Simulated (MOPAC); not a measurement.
# C5H8 (spiropentane) at PM6-D3H4

Aim: the adiabatic ionisation energy of C5H8 (spiropentane) at PM6-D3H4, from 2 runs. 

The calculation is run with MOPAC 23.2.5.

4 further runs of the same task are left out: 4 set aside as unsound or not needed.

**Experimental background.**

From CRC Handbook of Chemistry and Physics, for the gas at 298.15 K: heat of formation 44.3 kcal/mol.

How close the calculation comes is told below.

### Step 1. The structure to begin with

The species is C5H8 (13 atoms), meant as a singlet with charge 0. SMILES: `C1CC12CC2`. All atoms were displaced at random from a relaxed shape. The run starts from this shape.

Bond lengths: C1–C2 1.504 Å, C1–C3 1.458 Å, C2–C3 1.496 Å, C3–C4 1.460 Å, C3–C5 1.472 Å, C4–C5 1.499 Å, C1–H6 1.092 Å, C1–H7 1.094 Å, C2–H8 1.076 Å, C2–H9 1.073 Å, C4–H10 1.112 Å, C4–H11 1.066 Å, C5–H12 1.096 Å, C5–H13 1.073 Å. Some angles: C1–C2–C3 58.1°, C2–C1–C3 60.6°, C1–C3–C2 61.2°, C1–C3–C4 138.2°, C1–C3–C5 139.0°, C2–C3–C4 136.6°, C2–C3–C5 137.0°, C4–C3–C5 61.5°, C3–C4–C5 59.7°, C3–C5–C4 58.8°.

### Step 2. A geometry optimisation at PM6-D3H4

Input file input.mop:

```
PM6-D3H4 EF GRADIENTS PRECISE DISP CYCLES=300 GNORM=0.01 AUX(PRECISION=9) THREADS=1
C5H8 optimise

C     -0.616529     0.277937     1.294032
C     -1.011803    -0.940008     0.504562
C      0.013130     0.027187     0.003311
C      1.360047    -0.049791    -0.553870
C      0.295547     0.741694    -1.252225
H     -0.051054     0.139385     2.217711
H     -1.344479     1.091612     1.355973
H     -1.982375    -0.922964     0.039699
H     -0.692183    -1.898354     0.866945
H      1.698084    -1.004385    -1.014199
H      2.144325     0.471983    -0.055106
H     -0.099817     0.337875    -2.191078
H      0.362881     1.811419    -1.202082
```

Run with:

```
$ mopac input.mop
```

input.out:

```text
MOPAC v23.2.5
PM6-D3H4 CALCULATION RESULTS
[...]
 *  GNORM      - EXIT WHEN GRADIENT NORM DROPS BELOW 0.010
[...]
           Empirical Formula: C5 H8  =    13 atoms
      MOLECULAR POINT GROUP   :   D2d
[...]
 CYCLE:     1 TIME:   0.008 TIME LEFT:  2.00D  GRAD.:    84.408 HEAT:  42.08019
[...]
 CYCLE:    40 TIME:   0.000 TIME LEFT:  2.00D  GRAD.:     0.008 HEAT:  38.62105
[...]
     SCF FIELD WAS ACHIEVED
[...]
                              SUM =         38.62105 KCAL/MOL = FINAL HEAT OF FORMATION
          TOTAL ENERGY            =       -719.65091 EV
          ELECTRONIC ENERGY       =      -2910.27666 EV
          CORE-CORE REPULSION     =       2190.62575 EV
          COSMO AREA              =        119.41 SQUARE ANGSTROMS
          COSMO VOLUME            =        106.30 CUBIC ANGSTROMS
          GRADIENT NORM           =          0.00848          =       0.00235 PER ATOM
          IONIZATION POTENTIAL    =         11.006276 EV
          HOMO LUMO ENERGIES (EV) =        -11.006  2.640
          NO. OF FILLED LEVELS    =         14
          MOLECULAR WEIGHT        =         68.1182         POINT GROUP:  D2d
[...]
                             CARTESIAN COORDINATES
   1    C       -0.633567743     0.291983944     1.320278656
   2    C       -1.025682846    -0.944475191     0.507987548
   3    C        0.006959757     0.008877238     0.000181081
   4    C        1.389737676    -0.060396761    -0.562146523
   5    C        0.297195468     0.748262915    -1.265585439
   6    H       -0.041383469     0.152769621     2.231632173
   7    H       -1.347984948     1.119839293     1.390264312
   8    H       -2.008013096    -0.961544337     0.022845010
   9    H       -0.701483584    -1.928645138     0.864257706
  10    H        1.723499100    -0.997974642    -1.020605792
  11    H        2.192687421     0.480807650    -0.049311896
  12    H       -0.115622415     0.363319172    -2.204750516
  13    H        0.353531377     1.842071585    -1.233401566
[...]
              NET ATOMIC CHARGES AND DIPOLE CONTRIBUTIONS
  ATOM NO.   TYPE          CHARGE      No. of ELECS.   s-Pop       p-Pop
    1          C          -0.324066        4.3241     1.08633     3.23774
    2          C          -0.324097        4.3241     1.08633     3.23777
    3          C           0.015198        3.9848     1.03249     2.95231
    4          C          -0.324073        4.3241     1.08633     3.23774
    5          C          -0.324089        4.3241     1.08633     3.23776
    6          H           0.160141        0.8399     0.83986
    7          H           0.160141        0.8399     0.83986
    8          H           0.160140        0.8399     0.83986
    9          H           0.160141        0.8399     0.83986
   10          H           0.160140        0.8399     0.83986
   11          H           0.160142        0.8399     0.83986
   12          H           0.160141        0.8399     0.83986
[...]
 DIPOLE           X         Y         Z       TOTAL
 POINT-CHG.    -0.000    -0.000    -0.000     0.000
 HYBRID        -0.000    -0.000    -0.000     0.000
 SUM           -0.000    -0.000    -0.000     0.000
[...]
 * JOB ENDED NORMALLY *
[...]
```

Run time: 0.16 s. Hardware: 1 thread of Arm Neoverse N1, shared host.

The path in brief:

| step | energy from the first frame kept (eV) | largest force (eV/Å) |
| --- | --- | --- |
| 0 | 0.0000 | 2.0891 |
| 2 | -0.0724 | 1.4306 |
| 4 | -0.1268 | 1.2240 |
| 6 | -0.1385 | 0.8139 |
| 8 | -0.1476 | 0.1734 |
| 10 | -0.1490 | 0.1481 |
| 12 | -0.1497 | 0.0550 |
| 14 | -0.1499 | 0.0220 |
| 16 | -0.1499 | 0.0124 |
| 18 | -0.1500 | 0.0106 |
| 20 | -0.1500 | 0.0028 |
| 22 | -0.1500 | 0.0022 |
| 24 | -0.1500 | 0.0017 |
| 26 | -0.1500 | 0.0013 |
| 28 | -0.1500 | 0.0012 |
| 30 | -0.1500 | 0.0017 |
| 32 | -0.1500 | 0.0006 |
| 34 | -0.1500 | 0.0005 |
| 36 | -0.1500 | 0.0004 |
| 38 | -0.1500 | 0.0002 |
| 39 | -0.1500 | 0.0002 |

After the run. Bond lengths: C1–C2 1.530 Å, C1–C3 1.494 Å, C2–C3 1.494 Å, C3–C4 1.494 Å, C3–C5 1.494 Å, C4–C5 1.530 Å, C1–H6 1.096 Å, C1–H7 1.096 Å, C2–H8 1.096 Å, C2–H9 1.096 Å, C4–H10 1.096 Å, C4–H11 1.096 Å, C5–H12 1.096 Å, C5–H13 1.096 Å. Some angles: C1–C2–C3 59.2°, C2–C1–C3 59.2°, C1–C3–C2 61.6°, C1–C3–C4 137.5°, C1–C3–C5 137.5°, C2–C3–C4 137.5°, C2–C3–C5 137.5°, C4–C3–C5 61.6°, C3–C4–C5 59.2°, C3–C5–C4 59.2°.

### Step 3. The doublet cation: a structure relaxation at PM6-D3H4

Input file job.mop:

```
CHARGE=1 DISP UHF DOUBLET GNORM=0.05 CYCLES=300 PM6-D3H4 AUX(PRECISION=6) T=10M THREADS=1
PM6-D3H4 optimise

C     -0.633568 +1     0.291984 +1     1.320279 +1
C     -1.025683 +1    -0.944475 +1     0.507988 +1
C      0.006960 +1     0.008877 +1     0.000181 +1
C      1.389738 +1    -0.060397 +1    -0.562147 +1
C      0.297195 +1     0.748263 +1    -1.265585 +1
H     -0.041383 +1     0.152770 +1     2.231632 +1
H     -1.347985 +1     1.119839 +1     1.390264 +1
H     -2.008013 +1    -0.961544 +1     0.022845 +1
H     -0.701484 +1    -1.928645 +1     0.864258 +1
H      1.723499 +1    -0.997975 +1    -1.020606 +1
H      2.192687 +1     0.480808 +1    -0.049312 +1
H     -0.115622 +1     0.363319 +1    -2.204751 +1
H      0.353531 +1     1.842072 +1    -1.233402 +1
```

Run with:

```
$ mopac job.mop
```

job.out, shortened:

```text
MOPAC v23.2.5
PM6-D3H4 CALCULATION RESULTS
[...]
 *  GNORM      - EXIT WHEN GRADIENT NORM DROPS BELOW 0.050
[...]
           Empirical Formula: C5 H8  =    13 atoms
      MOLECULAR POINT GROUP   :   D2d
[...]
 CYCLE:     1 TIME:   0.055 TIME LEFT: 10.00M  GRAD.:   191.798 HEAT:  281.1248
[...]
 CYCLE:   131 TIME:   0.000 TIME LEFT:  9.99M  GRAD.:     0.050 HEAT:  253.3011
[...]
     SCF FIELD WAS ACHIEVED
[...]
                              SUM =        253.30113 KCAL/MOL = FINAL HEAT OF FORMATION
          TOTAL ENERGY            =       -710.35302 EV
          ELECTRONIC ENERGY       =      -2801.75686 EV
          CORE-CORE REPULSION     =       2091.40385 EV
          COSMO AREA              =        122.92 SQUARE ANGSTROMS
          COSMO VOLUME            =        108.03 CUBIC ANGSTROMS
          GRADIENT NORM           =          0.04988          =       0.01384 PER ATOM
          IONIZATION POTENTIAL    =         14.294622 EV
          ALPHA SOMO LUMO (EV)    =        -14.295 -7.154
          BETA  SOMO LUMO (EV)    =        -17.533 -7.039
          NO. OF ALPHA ELECTRONS  =         14
          NO. OF BETA  ELECTRONS  =         13
          MOLECULAR WEIGHT        =         68.1182         POINT GROUP:  Cs
[...]
                             CARTESIAN COORDINATES
[...]
              NET ATOMIC CHARGES AND DIPOLE CONTRIBUTIONS
  ATOM NO.   TYPE          CHARGE      No. of ELECS.   s-Pop       p-Pop
    1          C          -0.417423        4.4174     1.11017     3.30726
    2          C          -0.399749        4.3997     1.10906     3.29069
    3          C           0.534396        3.4656     1.16256     2.30304
    4          C          -0.402931        4.4029     1.09102     3.31191
    5          C          -0.258258        4.2583     1.15148     3.10678
    6          H           0.253581        0.7464     0.74642
    7          H           0.253611        0.7464     0.74639
    8          H           0.254117        0.7459     0.74588
    9          H           0.254076        0.7459     0.74592
   10          H           0.283561        0.7164     0.71644
   11          H           0.283489        0.7165     0.71651
   12          H           0.173478        0.8265     0.82652
[...]
                    (S**2)  =    0.754640
[...]
 * JOB ENDED NORMALLY *
[...]
```

Wall time 0.59 s (1 thread of Arm Neoverse N1, shared host).

Step by step:

```csv
step,energy from the first frame kept (eV),largest force (eV/Å)
0,0.0000,6.2513
6,-0.6561,1.4152
12,-0.9473,0.3683
18,-1.0404,0.1598
24,-1.0549,0.0776
30,-1.0592,0.0606
36,-1.0619,0.0250
42,-1.0622,0.0023
48,-1.0623,0.0280
54,-1.0633,0.1075
60,-1.0771,0.2965
66,-1.1098,0.1275
72,-1.1392,0.3580
78,-1.1808,0.3658
84,-1.1906,0.0691
90,-1.1956,0.0447
96,-1.1974,0.1062
102,-1.1995,0.0386
108,-1.2044,0.0973
114,-1.2058,0.0365
120,-1.2065,0.0116
126,-1.2065,0.0067
130,-1.2065,0.0014
```

After the run. Bond lengths: C1–C2 1.541 Å, C1–C3 1.453 Å, C2–C3 1.452 Å, C3–C4 1.418 Å, C4–C5 1.474 Å, C1–H6 1.115 Å, C1–H7 1.115 Å, C2–H8 1.116 Å, C2–H9 1.116 Å, C4–H10 1.156 Å, C4–H11 1.156 Å, C5–H12 1.079 Å, C5–H13 1.084 Å. Some angles: C1–C2–C3 58.0°, C2–C1–C3 57.9°, C1–C3–C2 64.1°, C1–C3–C4 147.7°, C2–C3–C4 148.2°, C3–C4–C5 116.4°, C1–C2–H8 120.1°, C1–C2–H9 120.1°, C3–C2–H8 121.2°, C3–C2–H9 121.1°.

### Step 4. Outcome

At PM6-D3H4:

```
                                                               quantity           value
                               run 1, PM6-D3H4: total energy at the end    -26.44668 Eh
                                         run 1, PM6-D3H4: dipole moment          0.00 D
                                           run 1, PM6-D3H4: HOMO energy       -11.01 eV
                                           run 1, PM6-D3H4: LUMO energy         2.64 eV
                                         run 1, PM6-D3H4: HOMO–LUMO gap        13.65 eV
                                     run 1, PM6-D3H4: dispersion energy    -4.97 kJ/mol
                                     run 1, PM6-D3H4: heat of formation   38.6 kcal/mol
                                doublet cation: total energy at the end    -26.10499 Eh
                             doublet cation: HOMO energy (over α and β)       -14.29 eV
                             doublet cation: LUMO energy (over α and β)        -7.15 eV
                                      doublet cation: dispersion energy    -4.74 kJ/mol
                                      doublet cation: heat of formation  253.3 kcal/mol
                                                   doublet cation: ⟨S²⟩           0.755
adiabatic ionisation energy (to the doublet cation, no zero-point term)        9.309 eV
```

What this shows: The adiabatic ionisation energy (to the doublet cation, no zero-point term) is 9.31 eV (898 kJ/mol). The second species lost a bond as it relaxed, so this leads to another structure. The optimisation (run 1, PM6-D3H4) took 39 steps and changed the energy by -0.150 eV. The measured heat of formation at 298 K is 44.3 kcal/mol (CRC Handbook of Chemistry and Physics); the method is off by -5.6 kcal/mol. The optimisation (doublet cation) took 130 steps and changed the energy by -1.207 eV. Bonds broke or formed on the way.
